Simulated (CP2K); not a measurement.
**C2H3N (isocyanomethane) at PBE/def2-SVPD**

Aim: the vertical ionisation energy of C2H3N (isocyanomethane) at PBE/def2-SVPD, from 2 runs. 

The results are computed with CP2K 2026.2.

**Experimental background.**

From NIST CCCBDB, for the gas: dipole moment 3.85 D.

The runs below are set against these values where they give the same quantity.

## (1) The molecule

The species is C2H3N (6 atoms), meant as a singlet with charge 0. SMILES: `[C-]#[N+]C`. Geometry: relaxed at PBE0-D4/def2-TZVP.

Bond lengths: C1–N2 1.164 Å, N2–C3 1.409 Å, C3–H4 1.091 Å, C3–H5 1.091 Å, C3–H6 1.091 Å. Angles: C1–N2–C3 180.0°, N2–C3–H4 109.9°, N2–C3–H5 109.9°, N2–C3–H6 109.9°, H4–C3–H5 109.1°, H4–C3–H6 109.1°, H5–C3–H6 109.1°.

## (2) The energy at PBE/def2-SVPD

mol.inp

```
&GLOBAL
 PROJECT_NAME mol
 RUN_TYPE ENERGY
 PRINT_LEVEL MEDIUM
&END GLOBAL

&FORCE_EVAL
 METHOD Quickstep
 &DFT
  BASIS_SET_FILE_NAME ./def2_svpd.basis
  POTENTIAL_FILE_NAME POTENTIAL
  CHARGE 0
  MULTIPLICITY 1
  # Quickstep
  &QS
   METHOD GAPW
   EPS_DEFAULT 1.0E-10
  &END QS
  # plane-wave cutoff in Ry
  &MGRID
   CUTOFF 280
   REL_CUTOFF 50
   NGRIDS 4
  &END MGRID
  # no periodic images
  &POISSON
   PERIODIC NONE
   POISSON_SOLVER MULTIPOLE
  &END POISSON
  # self-consistent field
  &SCF
   SCF_GUESS ATOMIC
   EPS_SCF 1.0E-06
   MAX_SCF 40
   &OT ON
    MINIMIZER CG
    PRECONDITIONER FULL_ALL
   &END OT
   &OUTER_SCF
    EPS_SCF 1.0E-06
    MAX_SCF 5
   &END OUTER_SCF
  &END SCF
  &XC
   &XC_FUNCTIONAL
    &GGA_X_PBE
    &END GGA_X_PBE
    &GGA_C_PBE
    &END GGA_C_PBE
   &END XC_FUNCTIONAL
  &END XC
  # extra output
  &PRINT
   &MOMENTS
    PERIODIC F
    REFERENCE COM
    MAX_MOMENT 1
   &END MOMENTS
   &MO_CUBES
    NLUMO 5
    NHOMO -1
    WRITE_CUBE F
   &END MO_CUBES
   &LOWDIN ON
   &END LOWDIN
   &HIRSHFELD OFF
   &END HIRSHFELD
   &MO_MOLDEN ON
    NDIGITS 8
    NLUMO 5
   &END MO_MOLDEN
  &END PRINT
 &END DFT
 &SUBSYS
  # vacuum box
  &CELL
   ABC [angstrom] 10.5 11.5 10.4
   PERIODIC NONE
  &END CELL
  &COORD
   C      0.799440    -1.723200     0.884040
   N      0.355210    -0.765800     0.392860
   C     -0.182520     0.393390    -0.201820
   H     -1.130780     0.156250    -0.686030
   H      0.510850     0.783150    -0.948300
   H     -0.352210     1.156210     0.559240
  &END COORD
  &TOPOLOGY
   &CENTER_COORDINATES
   &END CENTER_COORDINATES
  &END TOPOLOGY
  &KIND C
   BASIS_SET def2-SVPD
   POTENTIAL ALL
   LEBEDEV_GRID 194
   RADIAL_GRID 100
  &END KIND
  &KIND N
   BASIS_SET def2-SVPD
   POTENTIAL ALL
   LEBEDEV_GRID 194
   RADIAL_GRID 100
  &END KIND
  &KIND H
   BASIS_SET def2-SVPD
   POTENTIAL ALL
   LEBEDEV_GRID 194
   RADIAL_GRID 100
  &END KIND
 &END SUBSYS
&END FORCE_EVAL
```

Command:

```
$ OMP_NUM_THREADS=1 cp2k.psmp -i mol.inp > mol.out 2>&1
```

Log:

```text
CP2K| version string:                                       CP2K version 2026.2
[...]
 GLOBAL| Method name                                                        CP2K
[...]
 GLOBAL| Run type                                                         ENERGY
[...]
 DFT| Spin restricted Kohn-Sham (RKS) calculation                            RKS
 DFT| Multiplicity                                                             1
[...]
 DFT| Charge                                                                   0
[...]
 FUNCTIONAL| GGA_X_PBE:
[...]
 FUNCTIONAL| GGA_C_PBE:
[...]
 QS| Method:                                                                GAPW
[...]
 QS| Density cutoff [a.u.]:                                                140.0
[...]
 QS| Relative density cutoff [a.u.]:                                        25.0
[...]
                             - Atoms:                                          6
[...]
                             - Spherical basis functions:                     84
[...]
 Number of electrons:                                                         22
[...]
     1 OT CG       0.15E+00    1.3     0.18214185      -128.7734577541 -1.29E+02
[...]
    21 OT CG       0.16E+00    1.3     0.00000069      -132.4531754645 -1.06E-10
  *** SCF run converged in    21 steps ***
[...]
  Overlap energy of the core charge distribution:               0.00002561219396
  Self energy of the core charge distribution:               -110.25649185789518
  Core Hamiltonian energy:                                    -20.55069587219785
  Hartree energy:                                              42.11612297194843
  Exchange-correlation energy:                                 -7.58718088333245
[...]
 WARNING : did not converge in ot_eigensolver
 number of iterations          299  exceeded maximum
 current gradient / target gradient   3.6077713943122514E-004  /    1.0000000000000001E-005
[...]
                     Mulliken Population Analysis
 #  Atom  Element  Kind  Atomic population                           Net charge
       1     C        1          6.576153                             -0.576153
       2     N        2          6.881334                              0.118666
       3     C        1          5.261296                              0.738704
       4     H        3          1.093961                             -0.093961
       5     H        3          1.093800                             -0.093800
       6     H        3          1.093456                             -0.093456
 # Total charge                             22.000000                  0.000000
[...]
  Dipole moment [Debye]
    X= -0.1536333E+01 Y=  0.3307438E+01 Z= -0.1699857E+01  Total=      4.0235530
[...]
 WARNING : did not converge in ot_eigensolver
 number of iterations          299  exceeded maximum
 current gradient / target gradient   3.6077713942148527E-004  /    1.0000000000000001E-005
[...]
 HOMO - LUMO gap [eV] :    6.606022
 ENERGY| Total FORCE_EVAL ( QS ) energy [hartree]           -132.453175464531682
[...]
```

Wall time 47 s (1 thread of Arm Neoverse V1, shared host); peak memory 0.66 GiB.

## (3) The doublet cation

qs.inp

```
&GLOBAL
   PROJECT_NAME qs
   RUN_TYPE ENERGY
   PRINT_LEVEL MEDIUM
&END GLOBAL

&FORCE_EVAL
   METHOD QUICKSTEP
   &DFT
      BASIS_SET_FILE_NAME ./def2_svpd.basis
      POTENTIAL_FILE_NAME POTENTIAL
      CHARGE 1
      MULTIPLICITY 2
      LSD T
      &QS
         METHOD GAPW
         EPS_DEFAULT 1.0E-10
      &END QS
      &MGRID
         CUTOFF 280
         REL_CUTOFF 50
         NGRIDS 4
      &END MGRID
      &POISSON
         PERIODIC NONE
         POISSON_SOLVER MULTIPOLE
      &END POISSON
      &SCF
         SCF_GUESS ATOMIC
         EPS_SCF 1.0E-06
         MAX_SCF 30
         &OT ON
            MINIMIZER DIIS
            PRECONDITIONER FULL_ALL
         &END OT
         &OUTER_SCF
            EPS_SCF 1.0E-06
            MAX_SCF 10
         &END OUTER_SCF
      &END SCF
      &XC
         &XC_FUNCTIONAL
            &GGA_X_PBE
            &END GGA_X_PBE
            &GGA_C_PBE
            &END GGA_C_PBE
         &END XC_FUNCTIONAL
      &END XC
      &PRINT
         &MOMENTS
            PERIODIC F
            REFERENCE COM
            MAX_MOMENT 1
         &END MOMENTS
         &MO_CUBES
            NLUMO 3
            NHOMO -1
            WRITE_CUBE F
         &END MO_CUBES
         &LOWDIN ON
         &END LOWDIN
         &HIRSHFELD OFF
         &END HIRSHFELD
         &MO_MOLDEN ON
            NDIGITS 8
            NLUMO 3
         &END MO_MOLDEN
      &END PRINT
   &END DFT
   &SUBSYS
      &CELL
         ABC [angstrom] 10.5 11.5 10.4
         PERIODIC NONE
      &END CELL
      &COORD
         C      0.799440    -1.723200     0.884040
         N      0.355210    -0.765800     0.392860
         C     -0.182520     0.393390    -0.201820
         H     -1.130780     0.156250    -0.686030
         H      0.510850     0.783150    -0.948300
         H     -0.352210     1.156210     0.559240
      &END COORD
      &TOPOLOGY
         &CENTER_COORDINATES
         &END CENTER_COORDINATES
      &END TOPOLOGY
      &KIND C
         BASIS_SET def2-SVPD
         POTENTIAL ALL
         LEBEDEV_GRID 194
         RADIAL_GRID 100
      &END KIND
      &KIND N
         BASIS_SET def2-SVPD
         POTENTIAL ALL
         LEBEDEV_GRID 194
         RADIAL_GRID 100
      &END KIND
      &KIND H
         BASIS_SET def2-SVPD
         POTENTIAL ALL
         LEBEDEV_GRID 194
         RADIAL_GRID 100
      &END KIND
   &END SUBSYS
&END FORCE_EVAL
```

Command:

```
$ OMP_NUM_THREADS=1 cp2k.psmp -i qs.inp -o qs.out
```

Log (excerpt; [...] marks lines left out):

```text
CP2K| version string:                                       CP2K version 2026.2
[...]
 GLOBAL| Method name                                                        CP2K
[...]
 GLOBAL| Run type                                                         ENERGY
[...]
 DFT| Spin unrestricted (spin-polarized) Kohn-Sham calculation               UKS
 DFT| Multiplicity                                                             2
[...]
 DFT| Charge                                                                   1
[...]
 FUNCTIONAL| GGA_X_PBE:
[...]
 FUNCTIONAL| GGA_C_PBE:
[...]
 QS| Method:                                                                GAPW
[...]
 QS| Density cutoff [a.u.]:                                                140.0
[...]
 QS| Relative density cutoff [a.u.]:                                        25.0
[...]
                             - Atoms:                                          6
[...]
                             - Spherical basis functions:                     84
[...]
 Number of electrons:                                                         11
[...]
     1 OT DIIS     0.15E+00    2.3     0.12787814      -126.2896224068 -1.26E+02
[...]
    15 OT DIIS     0.15E+00    2.0     0.00000067      -132.0465884827 -9.49E-10
  *** SCF run converged in    15 steps ***
[...]
  Overlap energy of the core charge distribution:               0.00002561219396
  Self energy of the core charge distribution:               -110.25649185789518
  Core Hamiltonian energy:                                    -20.87199414262249
  Hartree energy:                                              42.53453973565589
  Exchange-correlation energy:                                 -7.28242954871933
[...]
 WARNING : did not converge in ot_eigensolver
 number of iterations          299  exceeded maximum
 current gradient / target gradient   1.0718186713633813E-004  /    1.0000000000000001E-005
[...]
 WARNING : did not converge in ot_eigensolver
 number of iterations          299  exceeded maximum
 current gradient / target gradient   2.1955871043238540E-005  /    1.0000000000000001E-005
[...]
  Dipole moment [Debye]
    X=  0.7131374E-01 Y= -0.1603767E+00 Z=  0.7843979E-01  Total=      0.1922476
[...]
 HOMO - LUMO gap [eV] :    0.987491
 ENERGY| Total FORCE_EVAL ( QS ) energy [hartree]           -132.046588482746557
[...]
```

It took 1.9 min on 1 thread of Arm Neoverse V1, shared host; peak memory 0.82 GiB.

## (4) What came out

Level: PBE/def2-SVPD.

| quantity | value |
| --- | --- |
| singlet C2H3N: total energy | -132.45318 Eh |
| singlet C2H3N: dipole moment | 4.02 D |
| singlet C2H3N: HOMO energy | -6.96 eV |
| singlet C2H3N: LUMO energy | -0.35 eV |
| singlet C2H3N: HOMO–LUMO gap | 6.61 eV |
| doublet cation: total energy | -132.04659 Eh |
| doublet cation: HOMO energy (highest over α and β) | -15.74 eV |
| doublet cation: LUMO energy (lowest over α and β) | -14.75 eV |
| doublet cation: ⟨S²⟩ | 0.779 |
| vertical ionisation energy (to the doublet cation) | 11.064 eV |

In words: Removing an electron at fixed nuclei costs 11.06 eV (1067 kJ/mol). −ε(HOMO) before ionisation, 6.96 eV, is 4.11 eV below this ionisation energy. At PBE/def2-SVPD: Experiment gives 3.85 D for the dipole moment (NIST CCCBDB), so the computed value is 0.17 D (5 %) too high.
